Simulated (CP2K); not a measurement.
# CH2F2 (difluoromethane) at B3LYP/aug-cc-pVDZ, part 2 of 2

CP2K 2026.2. The steps go on from the part before.

**3. The distorted shape at the same level**

molecule.xyz

```xyz
5

F     -1.259544    -0.866143     1.452876
C     -0.176144    -1.074243     0.672276
F      0.904256    -1.236543     1.467776
H     -0.328944    -1.990243     0.095076
H      0.165300     0.864200    -0.711100
```

run.inp

```
&FORCE_EVAL
  METHOD Quickstep
  &DFT
    BASIS_SET_FILE_NAME ./aug_cc_pvdz.basis
    POTENTIAL_FILE_NAME POTENTIAL
    CHARGE 0
    MULTIPLICITY 1
    &QS
      METHOD GAPW
      EPS_DEFAULT 1.0E-10
    &END QS
    &MGRID
      CUTOFF 280
      REL_CUTOFF 50
      NGRIDS 4
    &END MGRID
    &POISSON
      PERIODIC NONE
      POISSON_SOLVER WAVELET
    &END POISSON
    &SCF
      SCF_GUESS ATOMIC
      EPS_SCF 1.0E-07
      MAX_SCF 100
      ADDED_MOS 10
      &DIAGONALIZATION
        ALGORITHM STANDARD
      &END DIAGONALIZATION
      &MIXING
        METHOD DIRECT_P_MIXING
        ALPHA 0.4
      &END MIXING
    &END SCF
    &XC
      &XC_FUNCTIONAL
        &HYB_GGA_XC_B3LYP
        &END HYB_GGA_XC_B3LYP
      &END XC_FUNCTIONAL
      &HF
        FRACTION 0.2
        &SCREENING
          EPS_SCHWARZ 1.0E-10
          SCREEN_ON_INITIAL_P F
        &END SCREENING
        &INTERACTION_POTENTIAL
          POTENTIAL_TYPE COULOMB
        &END INTERACTION_POTENTIAL
        &MEMORY
          MAX_MEMORY 1050
        &END MEMORY
      &END HF
    &END XC
    &PRINT
      &MOMENTS
        PERIODIC F
        REFERENCE COM
        MAX_MOMENT 1
      &END MOMENTS
      &MO ON
        ENERGIES T
        OCCUPATION_NUMBERS T
        NDIGITS 6
        &EACH
          QS_SCF 0
        &END EACH
        ADD_LAST NUMERIC
      &END MO
      &LOWDIN ON
      &END LOWDIN
      &HIRSHFELD OFF
      &END HIRSHFELD
    &END PRINT
  &END DFT
  &SUBSYS
    &CELL
      ABC [angstrom] 14.5 14.5 14.5
      PERIODIC NONE
    &END CELL
    &TOPOLOGY
      COORD_FILE_NAME molecule.xyz
      COORD_FILE_FORMAT XYZ
      &CENTER_COORDINATES
      &END CENTER_COORDINATES
    &END TOPOLOGY
    &KIND F
      BASIS_SET aug-cc-pVDZ
      POTENTIAL ALL
      LEBEDEV_GRID 194
      RADIAL_GRID 100
    &END KIND
    &KIND C
      BASIS_SET aug-cc-pVDZ
      POTENTIAL ALL
      LEBEDEV_GRID 194
      RADIAL_GRID 100
    &END KIND
    &KIND H
      BASIS_SET aug-cc-pVDZ
      POTENTIAL ALL
      LEBEDEV_GRID 194
      RADIAL_GRID 100
    &END KIND
  &END SUBSYS
&END FORCE_EVAL

&GLOBAL
  PROJECT run
  RUN_TYPE ENERGY
  PRINT_LEVEL MEDIUM
&END GLOBAL
```

Command:

```sh
$ OMP_NUM_THREADS=1 cp2k.psmp -i run.inp -o run.out
```

What it wrote:

```text
CP2K| version string:                                       CP2K version 2026.2
 CP2K| Input file name                                                   run.inp

 GLOBAL| Basis set file name                                 ./aug_cc_pvdz.basis
 GLOBAL| Potential file name                                           POTENTIAL
 GLOBAL| Coordinate file name                                       molecule.xyz
 GLOBAL| Method name                                                        CP2K
 GLOBAL| Project name                                                        run
 GLOBAL| Run type                                                         ENERGY
 GLOBAL| FFT library                                                       FFTW3
 GLOBAL| Diagonalization library                                       ScaLAPACK
 GLOBAL| Global print level                                               MEDIUM
 GLOBAL| Total number of message passing processes                             1
 GLOBAL| Number of threads for this process                                    1
 GLOBAL| CPU model name                                                  UNKNOWN

 CELL| Volume [angstrom^3]:                                          3048.625000
 CELL| Vector a [angstrom]:      14.500     0.000     0.000   |a| =    14.500000
 CELL| Vector b [angstrom]:       0.000    14.500     0.000   |b| =    14.500000
 CELL| Vector c [angstrom]:       0.000     0.000    14.500   |c| =    14.500000
 CELL| Angle (b,c), alpha [degree]:                                    90.000000
 CELL| Angle (a,c), beta  [degree]:                                    90.000000
 CELL| Angle (a,b), gamma [degree]:                                    90.000000
 CELL| Numerically orthorhombic:                                             YES
 CELL| Periodicity                                                          NONE

 GENERATE|  Preliminary Number of Bonds generated:                             0
 GENERATE|  Achieved consistency in connectivity generation.

 DFT| Spin restricted Kohn-Sham (RKS) calculation                            RKS
 DFT| Multiplicity                                                             1
 DFT| Number of spin states                                                    1
 DFT| Charge                                                                   0
 DFT| Self-interaction correction (SIC)                                       NO
 DFT| Cutoffs: density                                              1.000000E-10
 DFT|          gradient                                             1.000000E-10
 DFT|          tau                                                  1.000000E-10
 DFT|          cutoff_smoothing_range                               0.000000E+00
 DFT| XC density smoothing                                                  NONE
 DFT| XC derivatives                                                          PW

 FUNCTIONAL| HYB_GGA_XC_B3LYP:
 FUNCTIONAL| {scale=1.000, spin-unpolarized}

 QS| Method:                                                                GAPW
 QS| Density plane wave grid type                        NON-SPHERICAL FULLSPACE
 QS| Number of grid levels:                                                    4
 QS| Density cutoff [a.u.]:                                                140.0
 QS| Multi grid cutoff [a.u.]: 1) grid level                               140.0
 QS|                           2) grid level                                46.7
 QS|                           3) grid level                                15.6
 QS|                           4) grid level                                 5.2
 QS| Grid level progression factor:                                          3.0
 QS| Relative density cutoff [a.u.]:                                        25.0
 QS| Interaction thresholds: eps_pgf_orb:                                1.0E-05
 QS|                         eps_filter_matrix:                          0.0E+00
 QS|                         eps_core_charge:                            1.0E-12
 QS|                         eps_rho_gspace:                             1.0E-10
 QS|                         eps_rho_rspace:                             1.0E-10
 QS|                         eps_gvg_rspace:                             1.0E-05
 QS|                         eps_ppl:                                    1.0E-02
 QS|                         eps_ppnl:                                   1.0E-07
 QS| GAPW|      One center basis from orbital basis primitives
 QS| GAPW|                   eps_fit:                                    1.0E-04
 QS| GAPW|                   eps_iso:                                    1.0E-12
 QS| GAPW|                   eps_svd:                                    1.0E-08
 QS| GAPW|                   eps_cpc:                                    1.0E-10
 QS| GAPW|   atom-r-grid: quadrature:                                     GC_LOG
 QS| GAPW|      atom-s-grid:  max l :                                          4
 QS| GAPW|      max_l_rho0 :                                                   2

 ATOMIC KIND INFORMATION

  1. Atomic kind: F                                     Number of atoms:       2

     Orbital Basis Set                                               aug-cc-pVDZ

       Number of orbital shell sets:                                           6
       Number of orbital shells:                                               9
       Number of primitive Cartesian functions:                               17
[... 180 lines left out ...]
  Step     Update method      Time    Convergence         Total energy    Change
[... 20 lines left out ...]
  *** SCF run converged in    17 steps ***

  Electronic density on regular grids:        -17.9743301247        8.0256698753
  Core density on regular grids:               26.0000000000        0.0000000000
  Hard and soft densities (Lebedev):          -77.7103693471      -69.6847017742
  Total Rho_soft + Rho1_hard - Rho1_soft      -25.9999976976
  Total charge density (r-space):               0.0000023024
  Total Rho_soft + Rho0_soft (g-space):         0.0000022395

  Overlap energy of the core charge distribution:               0.00000082653952
  Self energy of the core charge distribution:               -241.06047390638633
  Core Hamiltonian energy:                                    -16.19144381346152
  Hartree energy:                                              52.84065496927951
  Exchange-correlation energy:                                 -7.58569991380565
  Hartree-Fock Exchange energy:                                -5.13407451310814

  GAPW| Exc from hard and soft atomic rho1:                   -14.11305609093633
  GAPW| local Eh = 1 center integrals:                         -7.60574857224713

  Total energy:                                              -238.84984101412613

 MO| EIGENVALUES AND OCCUPATION NUMBERS
 MO|
 MO|  Index      Eigenvalue [a.u.]        Eigenvalue [eV]             Occupation
 MO|      1             -24.771262            -674.060322               2.000000
 MO|      2             -24.771254            -674.060091               2.000000
 MO|      3             -10.415585            -283.422479               2.000000
[... 19 lines of this table left out ...]
 MO|     23               0.142262               3.871150               0.000000
 MO| Sum:                                                              26.000000
 MO| E(Fermi):           -0.276281 a.u.         -7.517991 eV
 MO| Band gap:            0.129357 a.u.          3.519979 eV

 !-----------------------------------------------------------------------------!
                     Mulliken Population Analysis

 #  Atom  Element  Kind  Atomic population                           Net charge
       1     F        1          9.292531                             -0.292531
       2     C        2          5.119444                              0.880556
       3     F        1          9.292543                             -0.292543
       4     H        3          1.271083                             -0.271083
       5     H        3          1.024398                             -0.024398
 # Total charge                             26.000000                 -0.000000

 !-----------------------------------------------------------------------------!

 LOWDIN POPULATION ANALYSIS

 #  Atom  Element  Kind  Atomic population                           Net charge
       1     F        1          9.121225                             -0.121225
       2     C        2          5.851818                              0.148182
       3     F        1          9.121233                             -0.121233
       4     H        3          0.938147                              0.061853
       5     H        3          0.967577                              0.032423
 # Total charge                             26.000000                  0.000000

 ELECTRIC/MAGNETIC MOMENTS
  Reference Point [Bohr]             13.70818554     12.80348747     15.27187422
  Charges
    Electronic=    -26.00000000    Core=    26.00000000    Total=    -0.00000000
  Dipoles are based on the traditional operator.
  Dipole moment [Debye]
    X= -0.2332449E+00 Y= -0.1386264E+01 Z= -0.5979905E+00  Total=      1.5276528

 ENERGY| Total FORCE_EVAL ( QS ) energy [hartree]           -238.849841014126127

 MEMORY| Estimated peak process memory [MiB]                                1240

 -------------------------------------------------------------------------------
 ----                             MULTIGRID INFO                            ----
 -------------------------------------------------------------------------------
 count for grid        1:          27641          cutoff [a.u.]          140.00
 count for grid        2:           3010          cutoff [a.u.]           46.67
 count for grid        3:           1787          cutoff [a.u.]           15.56
 count for grid        4:            469          cutoff [a.u.]            5.19
 total gridlevel count  :          32907

 -------------------------------------------------------------------------------
 -                                                                             -
 -                                T I M I N G                                  -
 -                                                                             -
 -------------------------------------------------------------------------------
 SUBROUTINE                       CALLS  ASD         SELF TIME        TOTAL TIME
                                MAXIMUM       AVERAGE  MAXIMUM  AVERAGE  MAXIMUM
 CP2K                                 1  1.0    0.066    0.066   78.882   78.882
 qs_energies                          1  2.0    0.000    0.000   77.915   77.915
 scf_env_do_scf                       1  3.0    0.000    0.000   77.495   77.495
 scf_env_do_scf_inner_loop           17  4.0    0.002    0.002   77.495   77.495
 qs_ks_update_qs_env                 17  5.0    0.000    0.000   71.883   71.883
 rebuild_ks_matrix                   17  6.0    0.000    0.000   71.882   71.882
 qs_ks_build_kohn_sham_matrix        17  7.0    0.003    0.003   71.882   71.882
 qs_vxc_create                       17  8.0    0.000    0.000   40.114   40.114
 xc_vxc_pw_create                    17  9.0    0.280    0.280   40.113   40.113
 fft_wrap_pw1pw2                    345 10.1    0.007    0.007   31.413   31.413
 fft_wrap_pw1pw2_140                240 11.4    3.300    3.300   30.445   30.445
 xc_rho_set_and_dset_create          17 10.0    0.213    0.213   29.388   29.388
 xc_functional_eval                 187 10.1    0.001    0.001   25.649   25.649
 libxc_lda_eval                     187 11.1   25.645   25.645   25.647   25.647
 fft3d_s                            346 12.1   14.340   14.340   14.348   14.348
 -------------------------------------------------------------------------------

 -------------------------------------------------------------------------------
```

It took 79 s on 1 thread of Arm Neoverse V1, shared host; peak memory 1.3 GiB.

**4. Summary of results**

What follows sums up all 2 parts.

At B3LYP/aug-cc-pVDZ:

```
                                                         quantity          value
                                        first shape: total energy  -239.01819 Eh
                                       first shape: dipole moment         1.92 D
                                         first shape: HOMO energy       -9.72 eV
                                         first shape: LUMO energy       -0.24 eV
                                       first shape: HOMO–LUMO gap        9.48 eV
                                    distorted shape: total energy  -238.84984 Eh
                                   distorted shape: dipole moment         1.53 D
                                     distorted shape: HOMO energy       -7.52 eV
                                     distorted shape: LUMO energy       -4.00 eV
                                   distorted shape: HOMO–LUMO gap        3.52 eV
energy change with the C2–H5 bond stretched from 1.094 to 2.406 Å       4.581 eV
```

In words: One bond (distorted shape) is far stretched, which a spin-restricted single reference describes badly; a broken-symmetry solution may lie lower. With the C2–H5 bond stretched from 1.094 to 2.406 Å the energy rises by 4.58 eV (106 kcal/mol). The first shape isn't relaxed at this level, so the change isn't measured from a minimum. A restricted reference can't describe the breaking bond well at this length. Experiment gives 1.97 D for the dipole moment (NIST CCCBDB), so the computed value is 0.05 D (2.6 %) too low.
